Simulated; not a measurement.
# LiNH (quartet): wave-function methods side by side at angle Li2–N1–H3 = 158.7°, 6-31G, part 2 of 2

Gaussian basis; 6-31G, core rule «outside noble gas», up to 2 orbitals frozen. The steps go on from the part before.

**9. CCSDTQ on ROHF**

in.yaml reads:

```yaml
crystal:
  periodic: [false, false, false]
  atoms:
    - {symbol: N, position_ang: [-0.193754, 0.000000, 0.352030]}
    - {symbol: Li, position_ang: [0.196175, 0.000000, -1.721526]}
    - {symbol: H, position_ang: [-0.002421, 0.000000, 1.369496]}
basis:
  gaussian: {orbitals: 6-31G}
magnetization: {spin_polarized: false, initial_magnetization: 3}
correlation: {method: ccsdtq, electrons: outside_noble_gas}
```

Command:

```bash
$ dft run in.yaml --threads 1 --pin off --events-out ev --progress --plain --max-ram 2393MiB
```

What it wrote, shortened:

```text
Functional definition: HF
  name "HF"
  cite "Fock, Z. Phys. 61, 126 (1930) doi:10.1007/BF01340294"
  parent pbe
[...]
436 factors; integrals over basis functions are off by at most 1.9e-7 eV
[...]
mean field -1697.39191453 eV, -62.3780023253 hartree, gradient 2.2e-6 eV, S^2 3.750000; 5 other end points of the search recorded, 0 dependent functions left out
[...]
determinant -1697.39191453 eV, -62.3780023253 hartree, with singles and doubles -1699.45868250 eV, -62.4539546474 hartree
determinant -1695.76237985 eV, -62.3181180304 hartree, with singles and doubles -1697.83225683 eV, -62.3941846064 hartree
determinant -1695.74506962 eV, -62.3174818911 hartree, with singles and doubles -1697.82189749 eV, -62.3938039077 hartree
determinant -1695.01527689 eV, -62.2906625030 hartree, with singles and doubles -1697.17712940 eV, -62.3701091176 hartree
2 core orbitals not correlated: weight in the atoms' cores, before any rotation towards them, 1.000 or more for the frozen orbitals, at most 0.000 for the correlated occupied ones
reference -1697.39191453 eV, -62.3780023253 hartree; 5, 2 occupied and 13, 16 virtual orbitals, 436 factors
second order -1.58533189 eV of doubles, -0.07387914 eV of singles
cycle   1  -1.93173533 eV  change   -2.7e-1 eV  update   4.0e-2
[...]
cycle  19  -2.09203372 eV  change   -6.0e-8 eV  update   8.0e-7
Total energy: -1699.48394824 eV, -62.4548831463 hartree
```

Wall time 8 s (1 thread of AMD EPYC 9B45, shared host).

From the report: correlation -2.0920 eV; T1 0.020; largest double amplitude 0.03.

**10. CCSDTQ on UHF**

in.yaml: that of step 9 with these lines changed.

```diff
@@ -8,3 +8,3 @@
   gaussian: {orbitals: 6-31G}
-magnetization: {spin_polarized: false, initial_magnetization: 3}
+magnetization: {spin_polarized: true, initial_magnetization: 3}
 correlation: {method: ccsdtq, electrons: outside_noble_gas}
```

Launched as before.

What it wrote, shortened:

```text
Functional definition: HF
  name "HF"
  cite "Fock, Z. Phys. 61, 126 (1930) doi:10.1007/BF01340294"
  parent pbe
[...]
436 factors; integrals over basis functions are off by at most 1.9e-7 eV
[...]
mean field -1697.53191863 eV, -62.3831473811 hartree, gradient 3.1e-6 eV, S^2 3.764719; 13 other end points of the search recorded, 0 dependent functions left out
determinant -1697.53191863 eV, -62.3831473811 hartree, with singles and doubles -1699.45969461 eV, -62.4539918417 hartree
determinant -1695.90555277 eV, -62.3233795384 hartree, with singles and doubles -1697.83602031 eV, -62.3943229118 hartree
determinant -1695.88995774 eV, -62.3228064314 hartree, with singles and doubles -1697.82307372 eV, -62.3938471335 hartree
determinant -1695.15619864 eV, -62.2958412819 hartree, with singles and doubles -1697.17889861 eV, -62.3701741349 hartree
determinant -1693.11545182 eV, -62.2208452193 hartree, with singles and doubles -1695.00868322 eV, -62.2904201900 hartree
determinant -1691.27929365 eV, -62.1533676515 hartree, with singles and doubles -1693.16332835 eV, -62.2226046495 hartree
2 core orbitals not correlated: weight in the atoms' cores, before any rotation towards them, 1.000 or more for the frozen orbitals, at most 0.000 for the correlated occupied ones
reference -1697.53191863 eV, -62.3831473811 hartree; 5, 2 occupied and 13, 16 virtual orbitals, 436 factors
second order -1.55673087 eV of doubles, -0.00000000 eV of singles
cycle   1  -1.79903524 eV  change   -2.4e-1 eV  update   3.8e-2
[...]
cycle  19  -1.95302519 eV  change   -4.1e-8 eV  update   8.6e-7
Total energy: -1699.48494382 eV, -62.4549197330 hartree
```

Wall time 7.5 s (1 thread of AMD EPYC 9B45, shared host).

From the report: ⟨S²⟩ of the determinant 3.765 (pure quartet: 3.75); correlation -1.9530 eV; T1 0.012; largest double amplitude 0.03.

**11. CASSCF and MRCISD+Q, 5 electrons in 5 orbitals**

in.yaml: that of step 10 with these lines changed.

```diff
@@ -8,3 +8,3 @@
   gaussian: {orbitals: 6-31G}
-magnetization: {spin_polarized: true, initial_magnetization: 3}
-correlation: {method: ccsdtq, electrons: outside_noble_gas}
+magnetization: {spin_polarized: false, initial_magnetization: 3}
+correlation: {method: fic_mrcisd_q, electrons: outside_noble_gas, active_space: {window: {electrons: 5, orbitals: 5}}}
```

Launched as before.

What it wrote, shortened:

```text
Functional definition: HF
  name "HF"
  cite "Fock, Z. Phys. 61, 126 (1930) doi:10.1007/BF01340294"
  parent pbe
[...]
290 factors; integrals over basis functions are off by at most 3.3e-4 eV
[...]
mean field -1697.39191478 eV, -62.3780023347 hartree, gradient 2.2e-6 eV, S^2 3.750000; 0 other end points of the search recorded, 0 dependent functions left out
reference -1697.39191478 eV, -62.3780023347 hartree; 7, 4 occupied and 13, 16 virtual orbitals, 290 factors
state -1698.04141125 eV, -62.4018708896 hartree
contracted CI cycle   1: correlation 0.00000000 eV, 0.0000000000 hartree, residual 9.79e0 eV
contracted CI cycle   2: correlation -1.31863180 eV, -0.0484588250 hartree, residual 2.00e0 eV
contracted CI cycle   3: correlation -1.38963733 eV, -0.0510682298 hartree, residual 5.68e-1 eV
contracted CI cycle   4: correlation -1.39723622 eV, -0.0513474840 hartree, residual 2.32e-1 eV
contracted CI cycle   5: correlation -1.39849712 eV, -0.0513938211 hartree, residual 1.01e-1 eV
contracted CI cycle   6: correlation -1.39874112 eV, -0.0514027880 hartree, residual 4.49e-2 eV
contracted CI cycle   7: correlation -1.39878671 eV, -0.0514044635 hartree, residual 1.83e-2 eV
contracted CI cycle   8: correlation -1.39879274 eV, -0.0514046852 hartree, residual 5.32e-3 eV
contracted CI cycle   9: correlation -1.39879330 eV, -0.0514047055 hartree, residual 1.68e-3 eV
contracted CI cycle  10: correlation -1.39879335 eV, -0.0514047076 hartree, residual 5.82e-4 eV
state -1698.04141125 eV, -62.4018708896 hartree; corrected -1699.47677801 eV, -62.4546196453 hartree
Total energy: -1699.47677801 eV, -62.4546196453 hartree
```

Run time: 0.3 s. Hardware: 1 thread of AMD EPYC 9B45, shared host.

From the report: 17 determinants; active occupations 1.97, 1.00, 1.00, 1.00, 0.03.

**12. CASSCF and NEVPT2, 5 electrons in 5 orbitals**

in.yaml: that of step 11 with these lines changed.

```diff
@@ -9,2 +9,2 @@
 magnetization: {spin_polarized: false, initial_magnetization: 3}
-correlation: {method: fic_mrcisd_q, electrons: outside_noble_gas, active_space: {window: {electrons: 5, orbitals: 5}}}
+correlation: {method: sc_nevpt2, electrons: outside_noble_gas, active_space: {window: {electrons: 5, orbitals: 5}}}
```

The command is unchanged.

What it wrote:

```text
Functional definition: HF
  name "HF"
  cite "Fock, Z. Phys. 61, 126 (1930) doi:10.1007/BF01340294"
  parent pbe
  exchange = exact_x
  correlation = 0
290 factors; integrals over basis functions are off by at most 3.3e-4 eV
mean field evaluation 1: about -1696.8854 eV, gradient 9.2e0 eV
mean field evaluation 2: about -1696.8938 eV, gradient 9.2e0 eV
mean field evaluation 4: about -1697.3818 eV, gradient 9.3e-1 eV
mean field evaluation 8: about -1697.3919 eV, gradient 4.7e-3 eV
mean field -1697.39191478 eV, -62.3780023347 hartree, gradient 2.2e-6 eV, S^2 3.750000; 0 other end points of the search recorded, 0 dependent functions left out
reference -1697.39191478 eV, -62.3780023347 hartree; 7, 4 occupied and 13, 16 virtual orbitals, 290 factors
state -1698.04141125 eV, -62.4018708896 hartree
state -1698.04141125 eV, -62.4018708896 hartree; corrected -1699.16545942 eV, -62.4431788981 hartree
Total energy: -1699.16545942 eV, -62.4431788981 hartree
```

It took 0.12 s on 1 thread of AMD EPYC 9B45, shared host.

From the report: 17 determinants; active occupations 1.97, 1.00, 1.00, 1.00, 0.03.

**13. Full CI**

in.yaml: that of step 12 with these lines changed.

```diff
@@ -9,2 +9,2 @@
 magnetization: {spin_polarized: false, initial_magnetization: 3}
-correlation: {method: sc_nevpt2, electrons: outside_noble_gas, active_space: {window: {electrons: 5, orbitals: 5}}}
+correlation: {method: fci, electrons: outside_noble_gas}
```

Launched as before.

What it wrote, shortened:

```text
Functional definition: HF
  name "HF"
  cite "Fock, Z. Phys. 61, 126 (1930) doi:10.1007/BF01340294"
  parent pbe
[...]
436 factors; integrals over basis functions are off by at most 1.9e-7 eV
[...]
mean field -1697.39191453 eV, -62.3780023253 hartree, gradient 2.2e-6 eV, S^2 3.750000; 2 other end points of the search recorded, 0 dependent functions left out
[...]
2 core orbitals not correlated: weight in the atoms' cores, before any rotation towards them, 1.000 or more for the frozen orbitals, at most 0.000 for the correlated occupied ones
reference -1697.39191453 eV, -62.3780023253 hartree; 5, 2 occupied and 13, 16 virtual orbitals, 436 factors
state -1699.48383137 eV, -62.4548788512 hartree
Total energy: -1699.48383137 eV, -62.4548788512 hartree
```

Wall time 3 s (1 thread of AMD EPYC 9B45, shared host).

From the report: 658,896 determinants, symmetry A''.

**14. How many determinants matter**

Natural occupations of the FCI state about the gap (report; correlated orbitals 1 to 10): 1.979, 1.965, 0.996, 0.995, 0.995, 0.031, 0.015, 0.008, 0.008, 0.003. The count of effectively unpaired electrons, Σ n²(2 − n)², is 3.01; a single determinant of this spin has 3.

**15. Misses and costs**

The yardstick is full CI for this spin, exact in this basis with these frozen cores. Rows without a time are mean-field rows or come out of runs for another level: lower rungs of the coupled-cluster runs, CASSCF and MRCISD of the multireference runs, or the Hartree-Fock search.

Differences are taken before rounding.

```csv
method,energy from the lowest ROHF (meV),from FCI (meV),time
ROHF,0.0,+2091.9,
UHF,-140.0,+1951.9,
RMP2,-1659.2,+432.7,
UMP2,-1696.7,+395.2,
CISD,-2026.9,+65.0,0.21 s
RCCSD,-2066.8,+25.2,
UCCSD,-2067.6,+24.3,
RCCSD(T),-2084.6,+7.3,0.33 s
UCCSD(T),-2085.5,+6.5,0.36 s
BCCD(T),-2084.2,+7.7,0.36 s
RCCSDT,-2089.5,+2.5,
UCCSDT,-2090.5,+1.5,
RCCSDT(Q),-2091.6,+0.3,1.2 s
UCCSDT(Q),-2092.6,-0.7,1.1 s
RCCSDTQ,-2092.0,-0.1,8 s
UCCSDTQ,-2093.0,-1.1,7.5 s
CASSCF pair,-649.5,+1442.4,
NEVPT2 pair,-1773.5,+318.4,0.12 s
MRCISD pair,-2048.3,+43.6,
MRCISD+Q pair,-2084.9,+7.1,0.3 s
FCI,-2091.9,0,3 s
```

Among the levels timed on like hardware and quicker than the yardstick, those that no quicker one beats, quickest first: NEVPT2 pair (0.12 s, +318.4 meV); CISD (0.21 s, +65.0 meV); MRCISD+Q pair (0.3 s, +7.1 meV); UCCSD(T) (0.36 s, +6.5 meV); UCCSDT(Q) (1.1 s, -0.7 meV); RCCSDT(Q) (1.2 s, +0.3 meV). Runs this short are mostly start-up, so their order is noise.

**16. Outcome**

The summary covers parts 1 to 2.

```
                         quantity                                                                                                             value
          FCI from the ROHF energy                                                                                                        -2.0919 eV
                    RMP2 from FCI                                                                                                        +432.7 meV
                    UMP2 from FCI                                                                                                        +395.2 meV
                   RCCSD from FCI                                                                                                         +25.2 meV
                RCCSD(T) from FCI                                                                                                          +7.3 meV
                UCCSD(T) from FCI                                                                                                          +6.5 meV
               RCCSDT(Q) from FCI                                                                                                          +0.3 meV
               UCCSDT(Q) from FCI                                                                                                          -0.7 meV
             NEVPT2 pair from FCI                                                                                                        +318.4 meV
           MRCISD+Q pair from FCI                                                                                                          +7.1 meV
levels within 1 kcal/mol (43 meV)  RCCSD, UCCSD, RCCSD(T), UCCSD(T), BCCD(T), RCCSDT, UCCSDT, RCCSDT(Q), UCCSDT(Q), RCCSDTQ, UCCSDTQ, MRCISD+Q pair
                    T1 diagnostic                                                                                                             0.020
   effectively unpaired electrons                                                                                                              3.01
```

RCCSD(T) misses by +7.3 meV, 0.3 % of the correlation energy. One determinant dominates. Of the multireference levels listed MRCISD+Q pair comes nearest in total energy (+7.1 meV), which doesn't show that its space is the better one. These misses are within one basis, not against nature; the frozen cores of restricted and unrestricted runs differ, which can shift their rows.

Levels on UHF freeze UHF's core orbitals, full CI those of ROHF, so the U rows can settle a little off it for that reason alone.

With open shells the CI space here admits some higher excitations, so it is larger than plain CISD.
